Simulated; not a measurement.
# CHSi (quartet): from Hartree-Fock to the top rungs at scale of all distances = 2.409, 6-31G

Aim: climb from Hartree-Fock through coupled cluster and multireference methods for CHSi (quartet) at one geometry and basis, and see what each rung misses.

The runs use an electronic-structure code, Gaussian basis; 6-31G, core rule «outside noble gas», up to 6 orbitals frozen.

The runs, in order: UHF; CCSD(T) on natural orbitals of UHF; CCSD(T) on UHF; BCCD(T) on natural orbitals of UHF; CISD; CCSDT(Q) on natural orbitals of UHF; CCSDT(Q) on UHF; CASSCF and MRCISD+Q, 5 electrons in 5 orbitals; CASSCF and NEVPT2, 5 electrons in 5 orbitals; CASSCF and MRCISD+Q, 9 electrons in 9 orbitals; CASSCF and NEVPT2, 9 electrons in 9 orbitals; Full CI.

16 further runs of the same task are left out: 15 that didn't finish, 1 set aside as unsound or not needed.

### Step 1. The system

The geometry derives from a PBE0/def2-TZVP stationary point (not a proven minimum). All distances are scaled together.

3 atoms, charge 0, spin multiplicity 4.

Atoms are counted from 1 here; the program's logs count them from 0.

No contacts short enough for the rule that draws bonds.

In the tables R marks a restricted open-shell determinant and U an unrestricted one; 'pair' is the active space of 5 electrons in 5 orbitals; 'valence' is the active space of 9 electrons in 9 orbitals; energies count from the table's Hartree-Fock row.

### Step 2. UHF

File in.yaml:

```yaml
crystal:
  periodic: [false, false, false]
  atoms:
    - {symbol: Si, position_ang: [0.000000, 0.078420, 1.486914]}
    - {symbol: C, position_ang: [0.000000, -0.305998, -3.055947]}
    - {symbol: H, position_ang: [0.000000, 1.461177, -5.016818]}
basis:
  gaussian: {orbitals: 6-31G}
magnetization: {spin_polarized: true, initial_magnetization: 3}
hamiltonian: {xc: hf}
output: {orbitals: {seedname: orbitals}}
```

On the command line:

```console
$ dft run in.yaml --threads 1 --pin off --events-out ev --progress --plain --max-ram 2393MiB
```

The log of the run, cut to the lines that bear on the results:

```text
Functional definition: HF
  name "HF"
  cite "Fock, Z. Phys. 61, 126 (1930) doi:10.1007/BF01340294"
  parent pbe
[...]
299 factors; integrals over basis functions are off by at most 2.4e-4 eV
[...]
mean field -8898.28267078 eV, -327.0058566784 hartree, gradient 2.2e-7 eV, S^2 4.712789; 7 other end points of the search recorded, 0 dependent functions left out
reference -8898.28267078 eV, -327.0058566784 hartree; 12, 9 occupied and 12, 15 virtual orbitals, 299 factors
Total energy: -8898.28267078 eV, -327.0058566784 hartree
```

It took 0.96 s on 1 thread of Arm Neoverse V1, shared host.

From the report: ⟨S²⟩ of the determinant 4.713 (pure quartet: 3.75). The determinant is far from a pure spin state, so its energy mixes those of several spin states (harmless only where they are near-degenerate, as at dissociation).

### Step 3. CCSD(T) on natural orbitals of UHF

in.yaml, as its differences from that of step 2:

```diff
@@ -8,4 +8,4 @@
   gaussian: {orbitals: 6-31G}
-magnetization: {spin_polarized: true, initial_magnetization: 3}
-hamiltonian: {xc: hf}
-output: {orbitals: {seedname: orbitals}}
+magnetization: {spin_polarized: false, initial_magnetization: 3}
+correlation: {method: ccsd_t, electrons: outside_noble_gas}
+output: {forces: true}
```

Launched as before.

The log of the run, cut to the lines that bear on the results:

```text
Functional definition: HF
  name "HF"
  cite "Fock, Z. Phys. 61, 126 (1930) doi:10.1007/BF01340294"
  parent pbe
[...]
299 factors; integrals over basis functions are off by at most 2.4e-4 eV
[...]
mean field -8896.63958836 eV, -326.9454745134 hartree, gradient 6.8e-8 eV, S^2 3.750000; 36 other end points of the search recorded, 0 dependent functions left out
[...]
determinant -8896.63958836 eV, -326.9454745134 hartree, with singles and doubles -8898.80761078 eV, -327.0251478677 hartree
determinant -8896.61651141 eV, -326.9446264511 hartree, with singles and doubles -8898.78233679 eV, -327.0242190656 hartree
determinant -8896.60036157 eV, -326.9440329555 hartree, with singles and doubles -8898.77941780 eV, -327.0241117947 hartree
determinant -8896.49040200 eV, -326.9399920158 hartree, with singles and doubles -8898.65261568 eV, -327.0194519028 hartree
[...]
6 core orbitals not correlated: weight in the atoms' cores, before any rotation towards them, 1.000 or more for the frozen orbitals, at most 0.000 for the correlated occupied ones
reference -8894.38439709 eV, -326.8625977629 hartree; 6, 3 occupied and 12, 15 virtual orbitals, 299 factors
second order -3.46068638 eV of doubles, -0.44669497 eV of singles
cycle   1  -5.57796116 eV  change    5.2e-7 eV  update   3.0e-6
[...]
cycle 174  -5.57795754 eV  change  -1.7e-10 eV  update   1.7e-9
perturbative correction -0.11486772 eV, -0.0042213109 hartree
WARN: these amplitudes may be one of several solutions (largest doubles amplitude 0.47, level shift 6.99 eV)
[...]
the multipliers restart with 30 DIIS vectors
Total energy: -8900.07722236 eV, -327.0718052326 hartree
Atom 0 at     0.000000     0.078420     1.486914 Å, force     0.000000    -0.002611    -0.032948 eV/Å
Atom 1 at     0.000000    -0.305998    -3.055947 Å, force     0.000000     0.273231    -0.267788 eV/Å
Atom 2 at     0.000000     1.461177    -5.016818 Å, force    -0.000000    -0.270620     0.300736 eV/Å
Dipole moment:     0.000000    -0.023818     0.001763 e Å
```

Wall time 11 s (1 thread of Arm Neoverse V1, shared host).

From the report: correlation -5.6928 eV; T1 0.115; largest double amplitude 0.47. The report flags that the cluster equations may have other roots.

### Step 4. CCSD(T) on UHF

in.yaml, as its differences from that of step 3:

```diff
@@ -8,3 +8,3 @@
   gaussian: {orbitals: 6-31G}
-magnetization: {spin_polarized: false, initial_magnetization: 3}
+magnetization: {spin_polarized: true, initial_magnetization: 3}
 correlation: {method: ccsd_t, electrons: outside_noble_gas}
```

Same command.

The log of the run, cut to the lines that bear on the results:

```text
Functional definition: HF
  name "HF"
  cite "Fock, Z. Phys. 61, 126 (1930) doi:10.1007/BF01340294"
  parent pbe
[...]
299 factors; integrals over basis functions are off by at most 2.4e-4 eV
[...]
mean field -8898.28267078 eV, -327.0058566784 hartree, gradient 1.6e-10 eV, S^2 4.712789; 57 other end points of the search recorded, 0 dependent functions left out
determinant -8898.28267078 eV, -327.0058566784 hartree, with singles and doubles -8899.97021968 eV, -327.0678729568 hartree
determinant -8898.27559634 eV, -327.0055966976 hartree, with singles and doubles -8899.96266682 eV, -327.0675953944 hartree
determinant -8898.27031937 eV, -327.0054027727 hartree, with singles and doubles -8899.95709862 eV, -327.0673907665 hartree
determinant -8898.25658163 eV, -327.0048979198 hartree, with singles and doubles -8899.94307882 eV, -327.0668755486 hartree
[...]
6 core orbitals not correlated: weight in the atoms' cores, before any rotation towards them, 1.000 or more for the frozen orbitals, at most 0.000 for the correlated occupied ones
reference -8898.28267078 eV, -327.0058566784 hartree; 6, 3 occupied and 12, 15 virtual orbitals, 299 factors
second order -1.05408287 eV of doubles, -0.00000000 eV of singles
cycle   1  -1.72796144 eV  change    4.1e-7 eV  update   8.4e-6
[...]
cycle  36  -1.72798730 eV  change   -4.2e-9 eV  update   3.6e-9
perturbative correction -0.03039745 eV, -0.0011170858 hartree
[...]
Total energy: -8900.04105553 eV, -327.0704761263 hartree
Atom 0 at     0.000000     0.078420     1.486914 Å, force    -0.000000    -0.002709    -0.033581 eV/Å
Atom 1 at     0.000000    -0.305998    -3.055947 Å, force     0.000000     0.278601    -0.272891 eV/Å
Atom 2 at     0.000000     1.461177    -5.016818 Å, force    -0.000000    -0.275892     0.306472 eV/Å
Dipole moment:     0.000000    -0.023185     0.000913 e Å
```

Wall time 21 s (1 thread of Arm Neoverse V1, shared host).

From the report: ⟨S²⟩ of the determinant 4.713 (pure quartet: 3.75); correlation -1.7584 eV; T1 0.024; largest double amplitude 0.25. The determinant is far from a pure spin state, so its energy mixes those of several spin states (harmless only where they are near-degenerate, as at dissociation).

### Step 5. BCCD(T) on natural orbitals of UHF

in.yaml, as its differences from that of step 4:

```diff
@@ -8,4 +8,3 @@
   gaussian: {orbitals: 6-31G}
-magnetization: {spin_polarized: true, initial_magnetization: 3}
-correlation: {method: ccsd_t, electrons: outside_noble_gas}
-output: {forces: true}
+magnetization: {spin_polarized: false, initial_magnetization: 3}
+correlation: {method: bccd_t, electrons: outside_noble_gas}
```

Launched as before.

The log of the run, cut to the lines that bear on the results:

```text
Functional definition: HF
  name "HF"
  cite "Fock, Z. Phys. 61, 126 (1930) doi:10.1007/BF01340294"
  parent pbe
[...]
299 factors; integrals over basis functions are off by at most 2.4e-4 eV
[...]
mean field -8896.63958836 eV, -326.9454745134 hartree, gradient 6.8e-8 eV, S^2 3.750000; 36 other end points of the search recorded, 0 dependent functions left out
[...]
determinant -8896.63958836 eV, -326.9454745134 hartree, with singles and doubles -8898.80761078 eV, -327.0251478677 hartree
determinant -8896.61651141 eV, -326.9446264511 hartree, with singles and doubles -8898.78233679 eV, -327.0242190656 hartree
determinant -8896.60036157 eV, -326.9440329555 hartree, with singles and doubles -8898.77941780 eV, -327.0241117947 hartree
determinant -8896.49040200 eV, -326.9399920158 hartree, with singles and doubles -8898.65261568 eV, -327.0194519028 hartree
[...]
determinant -8894.38439709 eV, -326.8625977629 hartree, with singles and doubles -8899.83379232 eV, -327.0628593438 hartree
determinant -8894.38439709 eV, -326.8625977629 hartree, with singles and doubles -8899.96235878 eV, -327.0675840741 hartree
the reference fills the natural orbitals of an unrestricted determinant, so it is not stationary
unrestricted determinant -8898.28267078 eV, -327.0058566784 hartree, S^2 4.7128
6 core orbitals not correlated: weight in the atoms' cores, before any rotation towards them, 1.000 or more for the frozen orbitals, at most 0.000 for the correlated occupied ones
reference -8894.38439709 eV, -326.8625977629 hartree; 6, 3 occupied and 12, 15 virtual orbitals, 299 factors
second order -3.46068638 eV of doubles, -0.44669497 eV of singles
cycle   1  -5.71041726 eV  change   -1.3e-1 eV  update   3.6e-2
[...]
cycle  39  -5.62379405 eV  change    5.1e-6 eV  update   5.6e-6
perturbative correction -0.03307174 eV, -0.0012153641 hartree
WARN: these amplitudes may be one of several solutions (largest doubles amplitude 0.25, level shift 6.99 eV)
Total energy: -8900.04126288 eV, -327.0704837463 hartree
```

It took 7.5 s on 1 thread of Arm Neoverse V1, shared host.

From the report: correlation -5.6569 eV; largest double amplitude 0.25. The report flags that the cluster equations may have other roots.

### Step 6. CISD

in.yaml, as its differences from that of step 5:

```diff
@@ -9,2 +9,2 @@
 magnetization: {spin_polarized: false, initial_magnetization: 3}
-correlation: {method: bccd_t, electrons: outside_noble_gas}
+correlation: {active_space: {ras: {orbitals: [3, 3, 12], electrons: 9, max_holes: 2, max_particles: 2}, fixed_orbitals: true}}
```

Launched as before.

The log of the run, cut to the lines that bear on the results:

```text
Functional definition: HF
  name "HF"
  cite "Fock, Z. Phys. 61, 126 (1930) doi:10.1007/BF01340294"
  parent pbe
[...]
299 factors; integrals over basis functions are off by at most 2.4e-4 eV
[...]
mean field -8896.63958836 eV, -326.9454745134 hartree, gradient 6.8e-8 eV, S^2 3.750000; 17 other end points of the search recorded, 0 dependent functions left out
reference -8896.63958836 eV, -326.9454745134 hartree; 12, 9 occupied and 12, 15 virtual orbitals, 299 factors
state -8898.62727862 eV, -327.0185207830 hartree
Total energy: -8898.62727862 eV, -327.0185207830 hartree
```

It took 2.1 s on 1 thread of Arm Neoverse V1, shared host.

From the report: 9,322 determinants.

### Step 7. CCSDT(Q) on natural orbitals of UHF

in.yaml, as its differences from that of step 6:

```diff
@@ -9,2 +9,2 @@
 magnetization: {spin_polarized: false, initial_magnetization: 3}
-correlation: {active_space: {ras: {orbitals: [3, 3, 12], electrons: 9, max_holes: 2, max_particles: 2}, fixed_orbitals: true}}
+correlation: {method: ccsdt_q, electrons: outside_noble_gas}
```

The command is unchanged.

The log of the run, cut to the lines that bear on the results:

```text
Functional definition: HF
  name "HF"
  cite "Fock, Z. Phys. 61, 126 (1930) doi:10.1007/BF01340294"
  parent pbe
[...]
481 factors; integrals over basis functions are off by at most 9.7e-8 eV
[...]
mean field -8896.63969584 eV, -326.9454784633 hartree, gradient 5.3e-8 eV, S^2 3.750000; 34 other end points of the search recorded, 0 dependent functions left out
[...]
determinant -8896.63969584 eV, -326.9454784633 hartree, with singles and doubles -8898.80771077 eV, -327.0251515424 hartree
determinant -8896.61661155 eV, -326.9446301310 hartree, with singles and doubles -8898.78245670 eV, -327.0242234722 hartree
determinant -8896.60047229 eV, -326.9440370244 hartree, with singles and doubles -8898.77953139 eV, -327.0241159693 hartree
determinant -8896.49051497 eV, -326.9399961673 hartree, with singles and doubles -8898.65272741 eV, -327.0194560087 hartree
[...]
determinant -8894.38440761 eV, -326.8625981495 hartree, with singles and doubles -8899.83377075 eV, -327.0628585511 hartree
determinant -8894.38440761 eV, -326.8625981495 hartree, with singles and doubles -8899.96236093 eV, -327.0675841532 hartree
the reference fills the natural orbitals of an unrestricted determinant, so it is not stationary
unrestricted determinant -8898.28270422 eV, -327.0058579073 hartree, S^2 4.7128
6 core orbitals not correlated: weight in the atoms' cores, before any rotation towards them, 1.000 or more for the frozen orbitals, at most 0.000 for the correlated occupied ones
reference -8894.38440761 eV, -326.8625981495 hartree; 6, 3 occupied and 12, 15 virtual orbitals, 481 factors
second order -3.46073602 eV of doubles, -0.44669120 eV of singles
cycle   1  -5.57794947 eV  change    3.9e-6 eV  update   3.0e-2
[...]
cycle 192  -5.69488423 eV  change    8.0e-8 eV  update   5.2e-7
perturbative correction -0.00617457 eV, -0.0002269113 hartree
WARN: these amplitudes may be one of several solutions (largest doubles amplitude 0.55, level shift 6.99 eV)
Total energy: -8900.08546641 eV, -327.0721081961 hartree
```

It took 20 s on 1 thread of Arm Neoverse V1, shared host.

From the report: correlation -5.7011 eV; T1 0.072; largest double amplitude 0.55. The report flags that the cluster equations may have other roots.

### Step 8. CCSDT(Q) on UHF

in.yaml, as its differences from that of step 7:

```diff
@@ -8,3 +8,3 @@
   gaussian: {orbitals: 6-31G}
-magnetization: {spin_polarized: false, initial_magnetization: 3}
+magnetization: {spin_polarized: true, initial_magnetization: 3}
 correlation: {method: ccsdt_q, electrons: outside_noble_gas}
```

Launched as before.

The log of the run, cut to the lines that bear on the results:

```text
Functional definition: HF
  name "HF"
  cite "Fock, Z. Phys. 61, 126 (1930) doi:10.1007/BF01340294"
  parent pbe
[...]
481 factors; integrals over basis functions are off by at most 9.7e-8 eV
[...]
mean field -8898.28270422 eV, -327.0058579073 hartree, gradient 3.8e-9 eV, S^2 4.712790; 52 other end points of the search recorded, 0 dependent functions left out
determinant -8898.28270422 eV, -327.0058579073 hartree, with singles and doubles -8899.97024081 eV, -327.0678737332 hartree
determinant -8898.27562917 eV, -327.0055979042 hartree, with singles and doubles -8899.96269035 eV, -327.0675962591 hartree
determinant -8898.27035891 eV, -327.0054042256 hartree, with singles and doubles -8899.95712945 eV, -327.0673918996 hartree
determinant -8898.25663521 eV, -327.0048998889 hartree, with singles and doubles -8899.94312226 eV, -327.0668771449 hartree
[...]
determinant -8897.24732015 eV, -326.9678082446 hartree, with singles and doubles -8899.77994865 eV, -327.0608806255 hartree
determinant -8897.23703692 eV, -326.9674303429 hartree, with singles and doubles -8899.76868102 eV, -327.0604665475 hartree
determinant -8894.92815254 eV, -326.8825804070 hartree, with singles and doubles -8899.76845212 eV, -327.0604581357 hartree
6 core orbitals not correlated: weight in the atoms' cores, before any rotation towards them, 1.000 or more for the frozen orbitals, at most 0.000 for the correlated occupied ones
reference -8898.28270422 eV, -327.0058579073 hartree; 6, 3 occupied and 12, 15 virtual orbitals, 481 factors
second order -1.05409836 eV of doubles, -0.00000000 eV of singles
cycle   1  -1.42128136 eV  change   -3.7e-1 eV  update   6.0e-2
[...]
cycle  58  -1.79753377 eV  change   -1.4e-7 eV  update   9.4e-7
perturbative correction -0.00292469 eV, -0.0001074803 hartree
Total energy: -8900.08316268 eV, -327.0720235354 hartree
```

Run time: 31 s. Hardware: 1 thread of Arm Neoverse V1, shared host.

From the report: ⟨S²⟩ of the determinant 4.713 (pure quartet: 3.75); correlation -1.8005 eV; T1 0.043; largest double amplitude 0.48. The determinant is far from a pure spin state, so its energy mixes those of several spin states (harmless only where they are near-degenerate, as at dissociation).

### Step 9. CASSCF and MRCISD+Q, 5 electrons in 5 orbitals

in.yaml, as its differences from that of step 8:

```diff
@@ -8,3 +8,3 @@
   gaussian: {orbitals: 6-31G}
-magnetization: {spin_polarized: true, initial_magnetization: 3}
-correlation: {method: ccsdt_q, electrons: outside_noble_gas}
+magnetization: {spin_polarized: false, initial_magnetization: 3}
+correlation: {method: fic_mrcisd_q, electrons: outside_noble_gas, active_space: {window: {electrons: 5, orbitals: 5}}}
```

The command is unchanged.

The log of the run, cut to the lines that bear on the results:

```text
Functional definition: HF
  name "HF"
  cite "Fock, Z. Phys. 61, 126 (1930) doi:10.1007/BF01340294"
  parent pbe
[...]
299 factors; integrals over basis functions are off by at most 2.4e-4 eV
[...]
mean field -8896.63958836 eV, -326.9454745134 hartree, gradient 8.8e-6 eV, S^2 3.750000; 17 other end points of the search recorded, 0 dependent functions left out
reference -8896.63958836 eV, -326.9454745134 hartree; 12, 9 occupied and 12, 15 virtual orbitals, 299 factors
state -8898.35256742 eV, -327.0084253327 hartree
contracted CI cycle   1: correlation 0.00000000 eV, 0.0000000000 hartree, residual 7.55e0 eV
contracted CI cycle   2: correlation -1.59615908 eV, -0.0586577645 hartree, residual 1.39e0 eV
contracted CI cycle   3: correlation -1.64803038 eV, -0.0605639993 hartree, residual 3.07e-1 eV
contracted CI cycle   4: correlation -1.65051204 eV, -0.0606551988 hartree, residual 7.75e-2 eV
[...]
contracted CI cycle  12: correlation -4.01121660 eV, -0.1474094911 hartree, residual 5.15e-3 eV
contracted CI cycle  13: correlation -4.01121830 eV, -0.1474095536 hartree, residual 4.55e-3 eV
contracted CI cycle  14: correlation -4.01121910 eV, -0.1474095831 hartree, residual 2.81e-3 eV
contracted CI cycle  15: correlation -4.01121932 eV, -0.1474095912 hartree, residual 1.37e-3 eV
contracted CI cycle  16: correlation -4.01121937 eV, -0.1474095930 hartree, residual 5.70e-4 eV
contracted CI cycle  17: correlation -4.01121938 eV, -0.1474095933 hartree, residual 2.39e-4 eV
contracted CI cycle  18: correlation -4.01121938 eV, -0.1474095934 hartree, residual 1.32e-4 eV
state -8895.48172825 eV, -326.9029239393 hartree; corrected -8901.45175445 eV, -327.1223183553 hartree
state -8895.48172825 eV, -326.9029239393 hartree; corrected -8901.45175445 eV, -327.1223183553 hartree
WARN: the results are in doubt because another end's mean lies 2.871 eV lower, and its corrected mean 1.353 eV higher
Total energy: -8901.45175445 eV, -327.1223183553 hartree
In doubt: another end's mean lies 2.871 eV lower, and its corrected mean 1.353 eV higher
```

It took 3.6 s on 1 thread of Arm Neoverse V1, shared host.

From the report: 25 determinants; active occupations 1.95, 1.00, 1.00, 1.00, 0.05. The program marks this result as in doubt; its last lines say why.

### Step 10. CASSCF and NEVPT2, 5 electrons in 5 orbitals

in.yaml, as its differences from that of step 9:

```diff
@@ -9,2 +9,2 @@
 magnetization: {spin_polarized: false, initial_magnetization: 3}
-correlation: {method: fic_mrcisd_q, electrons: outside_noble_gas, active_space: {window: {electrons: 5, orbitals: 5}}}
+correlation: {method: sc_nevpt2, electrons: outside_noble_gas, active_space: {window: {electrons: 5, orbitals: 5}}}
```

The command is unchanged.

The log of the run, cut to the lines that bear on the results:

```text
Functional definition: HF
  name "HF"
  cite "Fock, Z. Phys. 61, 126 (1930) doi:10.1007/BF01340294"
  parent pbe
[...]
299 factors; integrals over basis functions are off by at most 2.4e-4 eV
[...]
mean field -8896.63958836 eV, -326.9454745134 hartree, gradient 8.8e-6 eV, S^2 3.750000; 17 other end points of the search recorded, 0 dependent functions left out
reference -8896.63958836 eV, -326.9454745134 hartree; 12, 9 occupied and 12, 15 virtual orbitals, 299 factors
state -8898.35256742 eV, -327.0084253327 hartree
state -8898.35256742 eV, -327.0084253327 hartree; corrected -8899.40577412 eV, -327.0471299649 hartree
state -8898.23807454 eV, -327.0042177971 hartree
state -8898.23807454 eV, -327.0042177971 hartree; corrected -8899.27845992 eV, -327.0424512545 hartree
state -8898.35256742 eV, -327.0084253327 hartree; corrected -8899.40577412 eV, -327.0471299649 hartree
state -8895.48172825 eV, -326.9029239393 hartree
state -8895.48172825 eV, -326.9029239393 hartree; corrected -8897.85167790 eV, -326.9900179824 hartree
state -8898.35256742 eV, -327.0084253327 hartree; corrected -8899.40577412 eV, -327.0471299649 hartree
the orbitals are reached from a further start. From the first start the search ends at -8898.23807453 eV, -327.0042177967 hartree
Total energy: -8899.40577412 eV, -327.0471299649 hartree
```

It took 2.6 s on 1 thread of Arm Neoverse V1, shared host.

From the report: 17 determinants; active occupations 1.32, 1.00, 1.00, 1.00, 0.68.

(Part 1 of 2 ends here.)
